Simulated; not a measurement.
# C2H4OS: a spread of methods and bases

Aim: run C2H4OS under a spread of inputs, and see what each costs and gives.

The runs use an electronic-structure code, Gaussian basis; the settings change from run to run.

**What is known from experiment.**

The rotational constants are A = 11010.242 ± 0.032 MHz, B = 5128.785 ± 0.088 MHz and C = 3573.3379 ± 0.0028 MHz [1]. They come from millimetre- and submillimetre-wave spectra of synthesised gas at room temperature and about 10 Pa, fitted together with earlier microwave lines [1]. The global fit covers the torsional ground state and the first two excited torsional states, and its constants were transformed to the principal axis system [1]. An earlier microwave study gave a larger A and smaller B and C, by some 10 to 30 MHz [1]. These differences far exceed the fit uncertainties, so the quoted errors should not be taken as the accuracy to which a calculated equilibrium structure can be tested.

The same global fit gives the threefold term of the methyl torsional potential as V₃ = 127.4846 ± 0.0015 cm⁻¹ [1]. It is an effective value, fitted together with sizeable V₆ (24.34 cm⁻¹) and V₉ (6.57 cm⁻¹) terms, so it should not be equated with the full barrier height [1].

The dipole components along the principal axes are μₐ = 1.52 D and μ_b = 0.43 D, quoted from earlier Stark-effect measurements [1]. In that earlier work the lines were assigned to the cis form with the help of ab initio calculations [1].

Two bending fundamentals are quoted from earlier low-resolution infrared work: the CSC bend ν₁₂ at 245 cm⁻¹ and the OCS bend ν₁₁ at 320 cm⁻¹ [1]. As observed fundamentals, they include anharmonicity.

Sources

[1] "Rotational spectroscopic study of S-methyl thioformate: A global laboratory analysis of ground and excited torsional states up to 660 GHz" (2020, doi:10.1051/0004-6361/202038200)

This is context; the session makes no direct comparison.

## Step 1: The relaxed structure

An earlier PBE0-D4 in a triple-zeta def2 set relaxation fixed the geometry.

SMILES `CSC=O`, 8 atoms, charge 0, spin multiplicity 1.

Atoms are counted from 1 here; the program's logs count them from 0.

Bond lengths: C1–S2 1.795 Å, C1–H5 1.089 Å, C1–H6 1.089 Å, C1–H7 1.089 Å, S2–C3 1.751 Å, C3–O4 1.199 Å, C3–H8 1.106 Å. Angles: S2–C1–H5 110.1°, S2–C1–H6 106.9°, S2–C1–H7 110.1°, H5–C1–H6 110.1°, H5–C1–H7 109.5°, H6–C1–H7 110.1°, C1–S2–C3 99.5°, S2–C3–O4 125.6°, S2–C3–H8 111.0°, O4–C3–H8 123.4°.

## Step 2: PBE-QIDH/6-31G*

This run has coordinates scaled by 1.12, a grid of angular degree 23, relativity set to none, high accuracy, the search for lower states set to off.

in.yaml reads:

```yaml
crystal:
  periodic: [false, false, false]
  atoms:
    - {symbol: C, position_ang: [-0.556931, 1.184147, -0.190883]}
    - {symbol: S, position_ang: [0.537493, 0.214498, 1.188815]}
    - {symbol: C, position_ang: [0.757368, -1.507440, 0.276686]}
    - {symbol: O, position_ang: [0.263054, -1.821391, -0.932325]}
    - {symbol: H, position_ang: [0.061546, 1.260119, -1.239035]}
    - {symbol: H, position_ang: [-0.773456, 2.300967, 0.249483]}
    - {symbol: H, position_ang: [-1.609114, 0.597518, -0.379811]}
    - {symbol: H, position_ang: [1.423415, -2.292481, 0.964685]}
basis:
  gaussian: {orbitals: "6-31G*", final_grid: {core_spheres: 8, valence_spheres: 7, degree: 23}}
hamiltonian: {xc: {name: PBE-QIDH}, pseudopotentials: {relativity: none}}
accuracy: high
scf: {lower_state_search: off}
```

On the command line:

```bash
dft run in.yaml --threads 2 --pin off --events-out ev --progress --plain --max-ram 4352MiB
```

What it wrote:

```text
Functional definition: PBE-QIDH
  name "PBE-QIDH"
  cite "Brémond, Sancho-García, Pérez-Jiménez & Adamo, J. Chem. Phys. 141, 031101 (2014) doi:10.1063/1.4890314"
  cite "Perdew, Burke & Ernzerhof, Phys. Rev. Lett. 77, 3865 (1996) doi:10.1103/PhysRevLett.77.3865"
  parameter a = 3^(-1/3)
  parameter c = 1/3
  exchange = (1 - a)*pbe_x + a*exact_x
  correlation = (1 - c)*pbe_c + c*(mp2_os + mp2_ss)
these checks for a lower state are left out or cut short: stability, starts, cluster_reference, orbital_swaps, neighbouring_geometries, increment
1594 factors; integrals over basis functions are off by at most 3.7e-9 eV
mean field evaluation 1: about -14995.2333 eV, gradient 4.1e1 eV
mean field evaluation 2: about -14995.2319 eV, gradient 4.1e1 eV
mean field evaluation 4: about -14998.7435 eV, gradient 3.1e0 eV
mean field evaluation 8: about -14998.7956 eV, gradient 5.7e-1 eV
mean field evaluation 16: about -14998.7984 eV, gradient 7.3e-4 eV
mean field -14998.79841314 eV, -551.1956751322 hartree, gradient 6.9e-8 eV, S^2 0.000000; 0 other end points of the search recorded, 0 dependent functions left out
8 core orbitals not correlated: weight in the atoms' cores, before any rotation towards them, 1.000 or more for the frozen orbitals, at most 0.000 for the correlated occupied ones
reference -14998.79841426 eV, -551.1956751732 hartree; 12, 12 occupied and 52, 52 virtual orbitals, 1594 factors
second order -18.59314464 eV of doubles, -0.00000000 eV of singles
Total energy: -15004.99612913 eV, -551.4234369940 hartree
Checks for a lower state left out: stability, starts, cluster_reference, orbital_swaps, neighbouring_geometries, increment
```

Run time: 1.1 s. Hardware: 2 threads of Arm Neoverse V1, shared host.

## Step 3: PBE-QIDH/6-31G*

Set apart from the defaults: charge -1, multiplicity 2, the search for lower states set to off.

in.yaml reads:

```yaml
crystal:
  periodic: [false, false, false]
  atoms:
    - {symbol: C, position_ang: [-0.497260, 1.057274, -0.170431]}
    - {symbol: S, position_ang: [0.479905, 0.191516, 1.061442]}
    - {symbol: C, position_ang: [0.676222, -1.345928, 0.247041]}
    - {symbol: O, position_ang: [0.234869, -1.626242, -0.832433]}
    - {symbol: H, position_ang: [0.054952, 1.125107, -1.106281]}
    - {symbol: H, position_ang: [-0.690586, 2.054435, 0.222753]}
    - {symbol: H, position_ang: [-1.436709, 0.533498, -0.339117]}
    - {symbol: H, position_ang: [1.270907, -2.046858, 0.861326]}
basis:
  gaussian: {orbitals: "6-31G*"}
total_charge: -1
magnetization: {spin_polarized: true, initial_magnetization: 1}
hamiltonian: {xc: {name: PBE-QIDH}}
scf: {lower_state_search: off}
```

Launched as before.

What it wrote (excerpt; [...] marks lines left out):

```text
Functional definition: PBE-QIDH
  name "PBE-QIDH"
  cite "Brémond, Sancho-García, Pérez-Jiménez & Adamo, J. Chem. Phys. 141, 031101 (2014) doi:10.1063/1.4890314"
  cite "Perdew, Burke & Ernzerhof, Phys. Rev. Lett. 77, 3865 (1996) doi:10.1103/PhysRevLett.77.3865"
[...]
715 factors; integrals over basis functions are off by at most 5.5e-4 eV
[...]
mean field -14999.82290384 eV, -551.2333244709 hartree, gradient 3.5e-6 eV, S^2 0.758841; 0 other end points of the search recorded, 0 dependent functions left out
8 core orbitals not correlated: weight in the atoms' cores, before any rotation towards them, 1.000 or more for the frozen orbitals, at most 0.000 for the correlated occupied ones
reference -14999.82291070 eV, -551.2333247230 hartree; 13, 12 occupied and 51, 52 virtual orbitals, 715 factors
second order -17.00055241 eV of doubles, -0.00000000 eV of singles
Total energy: -15005.48976150 eV, -551.4415776489 hartree
Checks for a lower state left out: stability, starts, cluster_reference, orbital_swaps, neighbouring_geometries, increment
```

Run time: 1.6 s. Hardware: 2 threads of Arm Neoverse V1, shared host.

⟨S²⟩ 0.759.

## Step 4: RPA/aug-cc-pVTZ

Options: finite nuclei.

in.yaml: that of step 3 with these lines changed.

```diff
@@ -12,6 +12,4 @@
 basis:
-  gaussian: {orbitals: "6-31G*"}
-total_charge: -1
-magnetization: {spin_polarized: true, initial_magnetization: 1}
-hamiltonian: {xc: {name: PBE-QIDH}}
-scf: {lower_state_search: off}
+  gaussian: {orbitals: aug-cc-pVTZ, nuclear_model: gaussian}
+hamiltonian: {xc: {name: HF}}
+correlation: {method: rpa}
```

The command is unchanged.

What it wrote:

```text
Functional definition: HF
  name "HF"
  cite "Fock, Z. Phys. 61, 126 (1930) doi:10.1007/BF01340294"
  parent pbe
  exchange = exact_x
  correlation = 0
1604 factors; integrals over basis functions are off by at most 9.2e-4 eV
mean field evaluation 1: about -14976.6891 eV, gradient 4.0e1 eV
mean field evaluation 2: about -14976.8501 eV, gradient 4.1e1 eV
mean field evaluation 4: about -14980.4967 eV, gradient 4.4e0 eV
mean field evaluation 8: about -14980.5980 eV, gradient 5.9e-1 eV
mean field evaluation 16: about -14980.6021 eV, gradient 2.1e-6 eV
mean field -14980.60207604 eV, -550.5269720777 hartree, gradient 2.1e-6 eV, S^2 0.000000; 0 other end points of the search recorded, 0 dependent functions left out
8 core orbitals not correlated: weight in the atoms' cores, before any rotation towards them, 1.000 or more for the frozen orbitals, at most 0.000 for the correlated occupied ones
reference -14980.60207604 eV, -550.5269720777 hartree; 12, 12 occupied and 260, 260 virtual orbitals, 1604 factors
Total energy: -15004.79335095 eV, -551.4159850331 hartree
```

Run time: 9.5 s. Hardware: 2 threads of Arm Neoverse V1, shared host; peak memory 0.86 GiB.

## Step 5: LC-wPBE/aug-cc-pVTZ

This run has density fitting with cc-pVTZ-jkfit, the search for lower states set to light.

in.yaml: that of step 4 with these lines changed.

```diff
@@ -12,4 +12,5 @@
 basis:
-  gaussian: {orbitals: aug-cc-pVTZ, nuclear_model: gaussian}
-hamiltonian: {xc: {name: HF}}
-correlation: {method: rpa}
+  gaussian: {orbitals: aug-cc-pVTZ, fitting: {mean_field: cc-pVTZ-jkfit}}
+hamiltonian: {xc: {name: LC-wPBE}}
+scf: {lower_state_search: light}
+output: {forces: true}
```

The command is unchanged.

What it wrote (excerpt; [...] marks lines left out):

```text
Functional definition: LC-wPBE
  name "LC-wPBE"
  cite "Vydrov & Scuseria, J. Chem. Phys. 125, 234109 (2006) doi:10.1063/1.2409292"
  cite "Heyd & Scuseria, J. Chem. Phys. 120, 7274 (2004) doi:10.1063/1.1668634"
  cite "Ernzerhof & Perdew, J. Chem. Phys. 109, 3313 (1998) doi:10.1063/1.476928"
  cite "Perdew, Burke & Ernzerhof, Phys. Rev. Lett. 77, 3865 (1996) doi:10.1103/PhysRevLett.77.3865"
  parent pbe
[...]
478 factors; integrals over basis functions are off by at most 7.0e-1 eV
478 factors; integrals over basis functions are off by at most 1.2e-2 eV
[...]
mean field -15017.76216048 eV, -551.8925799929 hartree, gradient 4.5e-5 eV, S^2 0.000000; 0 other end points of the search recorded, 0 dependent functions left out
[...]
reference -15017.76216049 eV, -551.8925799932 hartree; 20, 20 occupied and 260, 260 virtual orbitals, 478 factors
Total energy: -15017.76216049 eV, -551.8925799932 hartree
Atom 0 at    -0.497260     1.057274    -0.170431 Å, force     0.037458    -0.034719     0.046333 eV/Å
Atom 1 at     0.479905     0.191516     1.061442 Å, force    -0.081181    -0.030940    -0.182506 eV/Å
Atom 2 at     0.676222    -1.345928     0.247041 Å, force     0.023066     0.008271     0.051520 eV/Å
Atom 3 at     0.234869    -1.626242    -0.832433 Å, force     0.051894     0.047583     0.138582 eV/Å
Atom 4 at     0.054952     1.125107    -1.106281 Å, force    -0.044777     0.002988     0.072285 eV/Å
Atom 5 at    -0.690586     2.054435     0.222753 Å, force     0.003744    -0.063932    -0.042138 eV/Å
Atom 6 at    -1.436709     0.533498    -0.339117 Å, force     0.069005     0.047820     0.013689 eV/Å
Atom 7 at     1.270907    -2.046858     0.861326 Å, force    -0.059209     0.022929    -0.097765 eV/Å
Dipole moment:    -0.008678     0.279373     0.200703 e Å
```

It took 5.5 s on 2 threads of Arm Neoverse V1, shared host; peak memory 0.62 GiB.

Largest force 0.202 eV/Å, dipole 1.65 D.

## Step 6: PBE0/def2-SVPD

Options: D4 dispersion.

in.yaml: that of step 5 with these lines changed.

```diff
@@ -12,5 +12,4 @@
 basis:
-  gaussian: {orbitals: aug-cc-pVTZ, fitting: {mean_field: cc-pVTZ-jkfit}}
-hamiltonian: {xc: {name: LC-wPBE}}
-scf: {lower_state_search: light}
+  gaussian: {orbitals: def2-SVPD}
+hamiltonian: {xc: {name: PBE0}, dispersion: d4}
 output: {forces: true}
```

Same command.

What it wrote (excerpt; [...] marks lines left out):

```text
Functional definition: PBE0
  name "PBE0"
  cite "Adamo & Barone, J. Chem. Phys. 110, 6158 (1999) doi:10.1063/1.478522"
  cite "Perdew, Burke & Ernzerhof, Phys. Rev. Lett. 77, 3865 (1996) doi:10.1103/PhysRevLett.77.3865"
  parent pbe
[...]
1054 factors; their error is unknown
[...]
mean field -15006.84758591 eV, -551.4914767756 hartree, gradient 6.2e-5 eV, S^2 0.000000; 0 other end points of the search recorded, 0 dependent functions left out
[...]
reference -15006.84762478 eV, -551.4914782042 hartree; 20, 20 occupied and 102, 102 virtual orbitals, 1054 factors
Total energy: -15006.96980566 eV, -551.4959682686 hartree
Atom 0 at    -0.497260     1.057274    -0.170431 Å, force     0.072974    -0.028557     0.120329 eV/Å
Atom 1 at     0.479905     0.191516     1.061442 Å, force     0.059544     0.090396     0.186627 eV/Å
Atom 2 at     0.676222    -1.345928     0.247041 Å, force     0.021612    -0.013122     0.031974 eV/Å
Atom 3 at     0.234869    -1.626242    -0.832433 Å, force    -0.108323    -0.024624    -0.230390 eV/Å
Atom 4 at     0.054952     1.125107    -1.106281 Å, force     0.129953     0.023485    -0.253958 eV/Å
Atom 5 at    -0.690586     2.054435     0.222753 Å, force    -0.055957     0.234510     0.071824 eV/Å
Atom 6 at    -1.436709     0.533498    -0.339117 Å, force    -0.249557    -0.127195    -0.058806 eV/Å
Atom 7 at     1.270907    -2.046858     0.861326 Å, force     0.129754    -0.154893     0.132399 eV/Å
Dipole moment:    -0.018521     0.299589     0.197260 e Å
```

It took 2.2 s on 2 threads of Arm Neoverse V1, shared host.

Largest force 0.286 eV/Å, dipole 1.73 D.

(Part 1 of 2 ends here.)
